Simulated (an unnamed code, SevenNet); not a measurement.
# Ladder of methods for the formation enthalpy of zinc-blende AlAs

Reference value: -0.61 eV/atom (measured, 298 K, no zero-point or thermal correction; as tabulated in Zhang et al. (2018), doi:10.1038/s41524-018-0065-z).

Task: What do SevenNet-0, SevenNet-l3i5, LDA, PBE, PBEsol, RPBE, PBE-D3(BJ), PBE-D4, rVV10, HSE06, PBE0 give, and how far is each from the reference?

Result: 
```
level (code)         value (eV/atom)  difference (eV/atom)
-------------------  ---------------  --------------------
SevenNet-0                    -0.497                +0.113
SevenNet-l3i5                 -0.507                +0.103
LDA (unnamed code)                  -0.470                +0.140
PBE (unnamed code)                  -0.488                +0.122
PBEsol (unnamed code)               -0.435                +0.175
RPBE (unnamed code)                 -0.463                +0.147
PBE-D3(BJ) (unnamed code)           -0.418                +0.192
PBE-D4 (unnamed code)               -0.419                +0.191
rVV10 (unnamed code)                -0.497                +0.113
HSE06 (unnamed code)                -0.610                 0.000
PBE0 (unnamed code)                 -0.631                -0.021
```

Once the reference is moved by up to 0.030 eV/atom (a margin picked here for doubts on the reference and the settings, and for temperature and zero-point motion) and values within 0.010 eV/atom count as equal, the nearest can be HSE06 (0.000 eV/atom) or PBE0 (-0.021 eV/atom). By the same margin the farthest can be PBE-D3(BJ) (+0.192 eV/atom) or PBE-D4 (+0.191 eV/atom).

The measured value isn't corrected to a static lattice, so vibrations enter the comparison.  RPBE and PBE0: the arsenic that serves as reference relaxed to layers too far apart (40.9 and 31.1 Å3/atom, well above the measured volume) and has a gap, while real arsenic is a semimetal, so PBE0's closeness to the reference rests partly on a wrong state of arsenic. HSE06: exact exchange on metals is sensitive to the k mesh and can open a false gap. HSE06: the run warned that the count of filled bands differs between k points. Each level is taken at its own relaxed cell. Cutoffs and k meshes differ between the levels. The unnamed code's density-functional and Hartree–Fock values are scalar-relativistic unless marked +SOC, with PAW data made under PBE.

Machine-learned potentials (SevenNet-0, SevenNet-l3i5) are trained on DFT data: a solid inside that data is no test of them.

Differences are worked out from the printed values.

The unnamed code is an electronic-structure program.
